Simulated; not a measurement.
## Formation enthalpy of some intermetallic compounds

Method: PBE-D4 in the unnamed code (PAW). References are measured values at room or unstated temperature, uncorrected unless marked, so that the deviations hold thermal and zero-point effects besides the level's error.

Values in eV/atom.

```json
[
 {"solid": "L1₀ (CuAu-type) TiAl", "reference": "-0.38", "PBE-D4": "-0.415", "deviation (eV/atom)": "-0.035"},
 {"solid": "L1₀ (CuAu-type) CuAu", "reference": "-0.093", "PBE-D4": "-0.026", "deviation (eV/atom)": "+0.067"},
 {"solid": "L1₂ (Cu3Au-type) Al3Sc", "reference": "-0.451", "PBE-D4": "-0.468", "deviation (eV/atom)": "-0.017"},
 {"solid": "CsCl-type NiAl", "reference": "-0.640", "PBE-D4": "-0.689", "deviation (eV/atom)": "-0.049"},
 {"solid": "L1₀ (CuAu-type) FePt", "reference": "-0.238", "PBE-D4": "-0.202", "deviation (eV/atom)": "+0.036"},
 {"solid": "L1₂ (Cu3Au-type) Ni3Al", "reference": "-0.420", "PBE-D4": "-0.452", "deviation (eV/atom)": "-0.032"},
 {"solid": "CsCl-type AuZn (cubic form, which distorts at low temperature)", "reference": "-0.235", "PBE-D4": "-0.234", "deviation (eV/atom)": "+0.001"},
 {"solid": "CsCl-type CuZn", "reference": "-0.124", "PBE-D4": "-0.092", "deviation (eV/atom)": "+0.032"},
 {"solid": "CsCl-type FeAl", "reference": "-0.260", "PBE-D4": "-0.355", "deviation (eV/atom)": "-0.095"},
 {"solid": "L1₂ (Cu3Au-type) Cu3Au", "reference": "-0.074", "PBE-D4": "-0.019", "deviation (eV/atom)": "+0.055"},
 {"solid": "CsCl-type TiCo", "reference": "-0.428", "PBE-D4": "-0.376", "deviation (eV/atom)": "+0.052"},
 {"solid": "CsCl-type RuAl", "reference": "-0.644", "PBE-D4": "-0.676", "deviation (eV/atom)": "-0.032"},
 {"solid": "CsCl-type CoAl", "reference": "-0.537", "PBE-D4": "-0.644", "deviation (eV/atom)": "-0.107"},
 {"solid": "antifluorite Mg2Ge", "reference": "-0.398", "PBE-D4": "-0.329", "deviation (eV/atom)": "+0.069"}
]
```

Over these 14 solids the mean deviation is -0.004 eV/atom, the mean absolute deviation 0.048 eV/atom (median 0.042 eV/atom), and the worst case CsCl-type CoAl at -0.107 eV/atom; the value is above the reference in 7 of 14 cases.

Spin–orbit coupling is left out, also for the solids with elements from indium on (L1₀ (CuAu-type) CuAu, L1₀ (CuAu-type) FePt, CsCl-type AuZn, L1₂ (Cu3Au-type) Cu3Au); its size isn't shown.

Formation is from the elements' reference phases, gases as molecules.

Differences are worked out from the printed values.

The solid named is at each level's own relaxed cell; a reference phase can be a single point on another level's cell. Caveats: a distance lies near a switch of the dispersion term, which can move the cell (antifluorite Mg2Ge); symmetry holds this phase in the static calculation, where it need not be a minimum (CsCl-type AuZn). The unnamed code's density-functional and Hartree–Fock values are scalar-relativistic unless marked +SOC, with PAW data made under PBE.

Density-functional runs with spin start from parallel moments for L1₀ (CuAu-type) FePt, parallel moments for L1₂ (Cu3Au-type) Ni3Al. The other compounds are non-magnetic here, also CsCl-type FeAl, for which PBE favours a ferromagnetic state, so that its value isn't that of PBE's ground state.

Not in this set, of the intermetallic compounds with a reference value in our tables and a result at some level: 136 for no value at PBE-D4 (not run, a failed fit, an unstable or unbound cell, or a value held back for tests); 66 for a reference of another kind, counted apart; 1 for a run that ended without the magnetic order (PBE-D4). These can be a level's best or worst cases. At least 21 more with a reference value are held back for tests. Solids without a released value at any level aren't counted. Sums of energies from LAMMPS, tight-binding programs and other DFT programs aren't taken. Layered and molecular crystals are counted apart.

References as tabulated in Wang et al. (2021), doi:10.1038/s41598-021-94550-5; Nepal et al. (2019), arXiv:1905.09348; Nepal et al. (2020), arXiv:2007.11150; Zope and Mishin (2003), arXiv:cond-mat/0306298.

The unnamed code is a first-principles code.
